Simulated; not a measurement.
**PNH (doublet): PBE, BLYP, r2SCAN, B97M-V, PBE0, B3LYP, wB97M-V, B2PLYP over vertical spin and charge gaps, def2-QZVPP**

How well do these functionals follow the top wave-function level for PNH (doublet) over vertical spin and charge gaps?

Program: an electronic-structure code, Gaussian basis. Level of theory: def2-QZVPP, all electrons in the functionals, frozen cores in the correlation of double hybrids and RPA. These are calculated values, not measurements.

The runs, in order: PBE, BLYP, r2SCAN, B97M-V, PBE0, B3LYP, wB97M-V, B2PLYP, at charge 0, doublet; charge 0, quartet; charge 1, singlet; charge 1, triplet.

8 further runs of the same task are left out: 2 that didn't finish, 6 set aside as unsound or not needed.

### 1 The geometry

The geometry is a PBE0/def2-TZVP stationary point (not a proven minimum).

3 atoms, charge 0, spin multiplicity 2.

Atoms are counted from 1 here; the program's logs count them from 0.

Bond lengths: N1–P2 1.554 Å, P2–H3 1.449 Å. Angles: N1–P2–H3 99.1°.

No dispersion term is added; B97M-V, wB97M-V hold VV10 nonlocal correlation. B3LYP takes the VWN-RPA correlation.

The geometry shown and the zero of energy belong to the point charge 0, doublet. The yardstick, UCCSD(T), and other wave-function levels (R restricted, U unrestricted, valence and pair active spaces) come from earlier runs.

### 2 PBE, charge 0, doublet

in.yaml

```yaml
crystal:
  periodic: [false, false, false]
  atoms:
    - {symbol: N, position_ang: [0.000000, 0.074165, 1.083782]}
    - {symbol: P, position_ang: [0.000000, -0.076652, -0.463060]}
    - {symbol: H, position_ang: [0.000000, 1.324855, -0.830894]}
basis:
  gaussian: {orbitals: "def2-QZVPP.json"}
magnetization: {spin_polarized: true, initial_magnetization: 1}
hamiltonian: {xc: {name: PBE}}
output: {orbitals: {seedname: orbitals}}
```

The run is started by

```sh
$ dft run in.yaml --threads 1 --pin off --events-out ev --progress --plain --max-ram 2393MiB
```

The program printed (excerpt; [...] marks lines left out):

```text
Functional definition: PBE
  name "PBE"
  cite "Perdew, Burke & Ernzerhof, Phys. Rev. Lett. 77, 3865 (1996) doi:10.1103/PhysRevLett.77.3865"
  parent pbe
[...]
579 factors; their error is unknown
[...]
mean field -10787.77377367 eV, -396.4433739666 hartree, gradient 8.3e-5 eV, S^2 0.759800; 0 other end points of the search recorded, 0 dependent functions left out
reference -10787.77380482 eV, -396.4433751115 hartree; 12, 11 occupied and 145, 146 virtual orbitals, 579 factors
Total energy: -10787.77380482 eV, -396.4433751115 hartree
```

Run time: 3 s. Hardware: 1 thread of Intel Xeon Platinum 8259CL at 2.50GHz, shared host.

From the report: ⟨S²⟩ of the determinant 0.760 (pure doublet: 0.75).

### 3 PBE, charge 0, quartet

Changes to in.yaml since step 2:

```diff
@@ -8,3 +8,3 @@
   gaussian: {orbitals: "def2-QZVPP.json"}
-magnetization: {spin_polarized: true, initial_magnetization: 1}
+magnetization: {spin_polarized: true, initial_magnetization: 3}
 hamiltonian: {xc: {name: PBE}}
```

Launched as before.

The program printed (excerpt; [...] marks lines left out):

```text
Functional definition: PBE
  name "PBE"
  cite "Perdew, Burke & Ernzerhof, Phys. Rev. Lett. 77, 3865 (1996) doi:10.1103/PhysRevLett.77.3865"
  parent pbe
[...]
579 factors; their error is unknown
[...]
mean field -10784.50681842 eV, -396.3233155758 hartree, gradient 1.3e-6 eV, S^2 3.760261; 4 other end points of the search recorded, 0 dependent functions left out
reference -10784.50685263 eV, -396.3233168329 hartree; 13, 10 occupied and 144, 147 virtual orbitals, 579 factors
Total energy: -10784.50685263 eV, -396.3233168329 hartree
```

It took 11 s on 1 thread of Intel Xeon Platinum 8259CL at 2.50GHz, shared host; peak memory 0.27 GiB.

From the report: ⟨S²⟩ of the determinant 3.760 (pure quartet: 3.75).

From charge 0, doublet: +315.2 kJ/mol.

### 4 PBE, charge 1, singlet

Changes to in.yaml since step 3:

```diff
@@ -8,3 +8,4 @@
   gaussian: {orbitals: "def2-QZVPP.json"}
-magnetization: {spin_polarized: true, initial_magnetization: 3}
+total_charge: 1
+magnetization: {spin_polarized: true, initial_magnetization: 0}
 hamiltonian: {xc: {name: PBE}}
```

Same command.

The program printed (excerpt; [...] marks lines left out):

```text
Functional definition: PBE
  name "PBE"
  cite "Perdew, Burke & Ernzerhof, Phys. Rev. Lett. 77, 3865 (1996) doi:10.1103/PhysRevLett.77.3865"
  parent pbe
[...]
579 factors; their error is unknown
[...]
mean field -10777.61106726 eV, -396.0699013945 hartree, gradient 6.8e-6 eV, S^2 0.000000; 4 other end points of the search recorded, 0 dependent functions left out
reference -10777.61109823 eV, -396.0699025327 hartree; 11, 11 occupied and 146, 146 virtual orbitals, 579 factors
Total energy: -10777.61109823 eV, -396.0699025327 hartree
```

Wall time 9 s (1 thread of Intel Xeon Platinum 8259CL at 2.50GHz, shared host); peak memory 0.26 GiB.

From the report: ⟨S²⟩ of the determinant 0.000 (pure singlet: 0.00).

From charge 0, doublet: +980.6 kJ/mol.

### 5 PBE, charge 1, triplet

Changes to in.yaml since step 4:

```diff
@@ -9,3 +9,3 @@
 total_charge: 1
-magnetization: {spin_polarized: true, initial_magnetization: 0}
+magnetization: {spin_polarized: true, initial_magnetization: 2}
 hamiltonian: {xc: {name: PBE}}
```

Launched as before.

The program printed (excerpt; [...] marks lines left out):

```text
Functional definition: PBE
  name "PBE"
  cite "Perdew, Burke & Ernzerhof, Phys. Rev. Lett. 77, 3865 (1996) doi:10.1103/PhysRevLett.77.3865"
  parent pbe
[...]
579 factors; their error is unknown
[...]
mean field -10776.40608779 eV, -396.0256192159 hartree, gradient 1.1e-5 eV, S^2 2.021017; 5 other end points of the search recorded, 0 dependent functions left out
reference -10776.40612043 eV, -396.0256204153 hartree; 12, 10 occupied and 145, 147 virtual orbitals, 579 factors
Total energy: -10776.40612043 eV, -396.0256204153 hartree
```

Wall time 8 s (1 thread of Intel Xeon Platinum 8259CL at 2.50GHz, shared host).

From the report: ⟨S²⟩ of the determinant 2.021 (pure triplet: 2.00).

From charge 0, doublet: +1096.8 kJ/mol.

### 6 BLYP, charge 0, doublet

Changes to in.yaml since step 5:

```diff
@@ -8,5 +8,3 @@
   gaussian: {orbitals: "def2-QZVPP.json"}
-total_charge: 1
-magnetization: {spin_polarized: true, initial_magnetization: 2}
-hamiltonian: {xc: {name: PBE}}
-output: {orbitals: {seedname: orbitals}}
+magnetization: {spin_polarized: true, initial_magnetization: 1}
+hamiltonian: {xc: {name: BLYP}}
```

Launched as before.

The program printed (excerpt; [...] marks lines left out):

```text
Functional definition: BLYP
  name "BLYP"
  cite "Becke, Phys. Rev. A 38, 3098 (1988) doi:10.1103/PhysRevA.38.3098"
  cite "Lee, Yang & Parr, Phys. Rev. B 37, 785 (1988) doi:10.1103/PhysRevB.37.785"
[...]
579 factors; their error is unknown
[...]
mean field -10793.72201917 eV, -396.6619679568 hartree, gradient 3.1e-5 eV, S^2 0.759209; 0 other end points of the search recorded, 0 dependent functions left out
reference -10793.72227081 eV, -396.6619772044 hartree; 12, 11 occupied and 145, 146 virtual orbitals, 579 factors
Total energy: -10793.72227081 eV, -396.6619772044 hartree
```

Run time: 2.9 s. Hardware: 1 thread of Intel Xeon Platinum 8259CL at 2.50GHz, shared host.

From the report: ⟨S²⟩ of the determinant 0.759 (pure doublet: 0.75).

### 7 BLYP, charge 0, quartet

Changes to in.yaml since step 6:

```diff
@@ -8,3 +8,3 @@
   gaussian: {orbitals: "def2-QZVPP.json"}
-magnetization: {spin_polarized: true, initial_magnetization: 1}
+magnetization: {spin_polarized: true, initial_magnetization: 3}
 hamiltonian: {xc: {name: BLYP}}
```

Launched as before.

The program printed (excerpt; [...] marks lines left out):

```text
Functional definition: BLYP
  name "BLYP"
  cite "Becke, Phys. Rev. A 38, 3098 (1988) doi:10.1103/PhysRevA.38.3098"
  cite "Lee, Yang & Parr, Phys. Rev. B 37, 785 (1988) doi:10.1103/PhysRevB.37.785"
[...]
579 factors; their error is unknown
[...]
mean field -10790.37192910 eV, -396.5388544175 hartree, gradient 1.0e-6 eV, S^2 3.759455; 4 other end points of the search recorded, 0 dependent functions left out
reference -10790.37219162 eV, -396.5388640652 hartree; 13, 10 occupied and 144, 147 virtual orbitals, 579 factors
Total energy: -10790.37219162 eV, -396.5388640652 hartree
```

It took 13 s on 1 thread of Intel Xeon Platinum 8259CL at 2.50GHz, shared host; peak memory 0.27 GiB.

From the report: ⟨S²⟩ of the determinant 3.759 (pure quartet: 3.75).

From charge 0, doublet: +323.2 kJ/mol.

### 8 BLYP, charge 1, singlet

Changes to in.yaml since step 7:

```diff
@@ -8,3 +8,4 @@
   gaussian: {orbitals: "def2-QZVPP.json"}
-magnetization: {spin_polarized: true, initial_magnetization: 3}
+total_charge: 1
+magnetization: {spin_polarized: true, initial_magnetization: 0}
 hamiltonian: {xc: {name: BLYP}}
```

Launched as before.

The program printed (excerpt; [...] marks lines left out):

```text
Functional definition: BLYP
  name "BLYP"
  cite "Becke, Phys. Rev. A 38, 3098 (1988) doi:10.1103/PhysRevA.38.3098"
  cite "Lee, Yang & Parr, Phys. Rev. B 37, 785 (1988) doi:10.1103/PhysRevB.37.785"
[...]
579 factors; their error is unknown
[...]
mean field -10783.68582878 eV, -396.2931447627 hartree, gradient 7.0e-6 eV, S^2 0.000000; 2 other end points of the search recorded, 0 dependent functions left out
reference -10783.68607322 eV, -396.2931537458 hartree; 11, 11 occupied and 146, 146 virtual orbitals, 579 factors
Total energy: -10783.68607322 eV, -396.2931537458 hartree
```

It took 6.5 s on 1 thread of Intel Xeon Platinum 8259CL at 2.50GHz, shared host; peak memory 0.25 GiB.

From the report: ⟨S²⟩ of the determinant 0.000 (pure singlet: 0.00).

From charge 0, doublet: +968.3 kJ/mol.

### 9 BLYP, charge 1, triplet

Changes to in.yaml since step 8:

```diff
@@ -9,3 +9,3 @@
 total_charge: 1
-magnetization: {spin_polarized: true, initial_magnetization: 0}
+magnetization: {spin_polarized: true, initial_magnetization: 2}
 hamiltonian: {xc: {name: BLYP}}
```

Launched as before.

The program printed (excerpt; [...] marks lines left out):

```text
Functional definition: BLYP
  name "BLYP"
  cite "Becke, Phys. Rev. A 38, 3098 (1988) doi:10.1103/PhysRevA.38.3098"
  cite "Lee, Yang & Parr, Phys. Rev. B 37, 785 (1988) doi:10.1103/PhysRevB.37.785"
[...]
579 factors; their error is unknown
[...]
mean field -10782.44863654 eV, -396.2476787866 hartree, gradient 5.2e-6 eV, S^2 2.019106; 5 other end points of the search recorded, 0 dependent functions left out
reference -10782.44888554 eV, -396.2476879374 hartree; 12, 10 occupied and 145, 147 virtual orbitals, 579 factors
Total energy: -10782.44888554 eV, -396.2476879374 hartree
```

Wall time 8.5 s (1 thread of Intel Xeon Platinum 8259CL at 2.50GHz, shared host).

From the report: ⟨S²⟩ of the determinant 2.019 (pure triplet: 2.00).

From charge 0, doublet: +1087.7 kJ/mol.

### 10 r2SCAN, charge 0, doublet

Changes to in.yaml since step 9:

```diff
@@ -8,4 +8,3 @@
   gaussian: {orbitals: "def2-QZVPP.json"}
-total_charge: 1
-magnetization: {spin_polarized: true, initial_magnetization: 2}
-hamiltonian: {xc: {name: BLYP}}
+magnetization: {spin_polarized: true, initial_magnetization: 1}
+hamiltonian: {xc: {name: r2SCAN}}
```

The command is unchanged.

The program printed (excerpt; [...] marks lines left out):

```text
Functional definition: r2SCAN
  name "r2SCAN"
  cite "Furness, Kaplan, Ning, Perdew & Sun, J. Phys. Chem. Lett. 11, 8208 (2020) doi:10.1021/acs.jpclett.0c02405"
  cite "Furness, Kaplan, Ning, Perdew & Sun, J. Phys. Chem. Lett. 11, 9248 (2020) doi:10.1021/acs.jpclett.0c03077"
  parent r2scan
[...]
579 factors; their error is unknown
[...]
mean field -10792.15506657 eV, -396.6043835112 hartree, gradient 6.0e-5 eV, S^2 0.773184; 0 other end points of the search recorded, 0 dependent functions left out
reference -10792.15507822 eV, -396.6043839390 hartree; 12, 11 occupied and 145, 146 virtual orbitals, 579 factors
Total energy: -10792.15507822 eV, -396.6043839390 hartree
```

It took 5.5 s on 1 thread of Intel Xeon Platinum 8259CL at 2.50GHz, shared host; peak memory 0.25 GiB.

From the report: ⟨S²⟩ of the determinant 0.773 (pure doublet: 0.75).

### 11 r2SCAN, charge 0, quartet

Changes to in.yaml since step 10:

```diff
@@ -8,3 +8,3 @@
   gaussian: {orbitals: "def2-QZVPP.json"}
-magnetization: {spin_polarized: true, initial_magnetization: 1}
+magnetization: {spin_polarized: true, initial_magnetization: 3}
 hamiltonian: {xc: {name: r2SCAN}}
```

Launched as before.

The program printed (excerpt; [...] marks lines left out):

```text
Functional definition: r2SCAN
  name "r2SCAN"
  cite "Furness, Kaplan, Ning, Perdew & Sun, J. Phys. Chem. Lett. 11, 8208 (2020) doi:10.1021/acs.jpclett.0c02405"
  cite "Furness, Kaplan, Ning, Perdew & Sun, J. Phys. Chem. Lett. 11, 9248 (2020) doi:10.1021/acs.jpclett.0c03077"
  parent r2scan
[...]
579 factors; their error is unknown
[...]
mean field -10789.17437466 eV, -396.4948451037 hartree, gradient 7.9e-6 eV, S^2 3.773462; 4 other end points of the search recorded, 0 dependent functions left out
reference -10789.17438677 eV, -396.4948455488 hartree; 13, 10 occupied and 144, 147 virtual orbitals, 579 factors
Total energy: -10789.17438677 eV, -396.4948455488 hartree
```

Run time: 20 s. Hardware: 1 thread of Intel Xeon Platinum 8259CL at 2.50GHz, shared host; peak memory 0.3 GiB.

From the report: ⟨S²⟩ of the determinant 3.773 (pure quartet: 3.75).

From charge 0, doublet: +287.6 kJ/mol.

### 12 r2SCAN, charge 1, singlet

Changes to in.yaml since step 11:

```diff
@@ -8,3 +8,4 @@
   gaussian: {orbitals: "def2-QZVPP.json"}
-magnetization: {spin_polarized: true, initial_magnetization: 3}
+total_charge: 1
+magnetization: {spin_polarized: true, initial_magnetization: 0}
 hamiltonian: {xc: {name: r2SCAN}}
```

Same command.

The program printed (excerpt; [...] marks lines left out):

```text
Functional definition: r2SCAN
  name "r2SCAN"
  cite "Furness, Kaplan, Ning, Perdew & Sun, J. Phys. Chem. Lett. 11, 8208 (2020) doi:10.1021/acs.jpclett.0c02405"
  cite "Furness, Kaplan, Ning, Perdew & Sun, J. Phys. Chem. Lett. 11, 9248 (2020) doi:10.1021/acs.jpclett.0c03077"
  parent r2scan
[...]
579 factors; their error is unknown
[...]
mean field -10781.74996127 eV, -396.2220029441 hartree, gradient 2.4e-5 eV, S^2 0.252326; 6 other end points of the search recorded, 0 dependent functions left out
reference -10781.74997241 eV, -396.2220033535 hartree; 11, 11 occupied and 146, 146 virtual orbitals, 579 factors
Total energy: -10781.74997241 eV, -396.2220033535 hartree
```

Wall time 16 s (1 thread of Intel Xeon Platinum 8259CL at 2.50GHz, shared host); peak memory 0.3 GiB.

From the report: ⟨S²⟩ of the determinant 0.252 (pure singlet: 0.00).

From charge 0, doublet: +1003.9 kJ/mol.

### 13 r2SCAN, charge 1, triplet

Changes to in.yaml since step 12:

```diff
@@ -9,3 +9,3 @@
 total_charge: 1
-magnetization: {spin_polarized: true, initial_magnetization: 0}
+magnetization: {spin_polarized: true, initial_magnetization: 2}
 hamiltonian: {xc: {name: r2SCAN}}
```

Launched as before.

The program printed (excerpt; [...] marks lines left out):

```text
Functional definition: r2SCAN
  name "r2SCAN"
  cite "Furness, Kaplan, Ning, Perdew & Sun, J. Phys. Chem. Lett. 11, 8208 (2020) doi:10.1021/acs.jpclett.0c02405"
  cite "Furness, Kaplan, Ning, Perdew & Sun, J. Phys. Chem. Lett. 11, 9248 (2020) doi:10.1021/acs.jpclett.0c03077"
  parent r2scan
[...]
579 factors; their error is unknown
[...]
mean field -10780.82257076 eV, -396.1879219716 hartree, gradient 1.1e-5 eV, S^2 2.066449; 6 other end points of the search recorded, 0 dependent functions left out
reference -10780.82258238 eV, -396.1879223986 hartree; 12, 10 occupied and 145, 147 virtual orbitals, 579 factors
Total energy: -10780.82258238 eV, -396.1879223986 hartree
```

Wall time 20 s (1 thread of Intel Xeon Platinum 8259CL at 2.50GHz, shared host); peak memory 0.31 GiB.

From the report: ⟨S²⟩ of the determinant 2.066 (pure triplet: 2.00).

From charge 0, doublet: +1093.4 kJ/mol.

(Part 1 of 3 ends here.)
